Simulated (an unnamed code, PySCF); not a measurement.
For zinc-blende BAs, r²SCAN+rVV10 in the unnamed code (plane waves, PAW) gives:

- lattice constant a = 4.775 Å
- bulk modulus = 143 GPa
- cohesive energy = 4.80 eV/atom

Question: What does MP2 in PySCF (GTH pseudopotentials, Gaussian basis) give for the same quantities?

Answer: 
- lattice constant a: 4.742 Å (drops by 0.7 %)
- bulk modulus: 152 GPa (increases by 6.3 %)
- cohesive energy: 4.88 eV/atom (0.08 eV/atom higher, which is not resolved)

The MP2 values are composites from k-meshes up to 4×4×4 and double- and triple-zeta bases. Their numerical uncertainty is at least 0.02 Å, 3 % and 0.16 eV/atom.

For comparison: lattice constant a 4.777 Å (measured, room temperature, no zero-point or thermal correction; as tabulated in Lucero et al. (2012), arXiv:1111.4515); bulk modulus 142 GPa (measured, temperature not stated, not corrected to a static lattice; as tabulated in PMC11618452 (zinc blende boron arsenide), quoting Tian et al.).

Changes are worked out from the printed values.

Unless a cell is named, each level is at its own relaxed cell (r²SCAN+rVV10 13.61, MP2 13.33 Å³/atom).

The unnamed code's density-functional and Hartree–Fock values are scalar-relativistic unless marked +SOC, with PAW data made under PBE.

The unnamed code is an electronic-structure program.
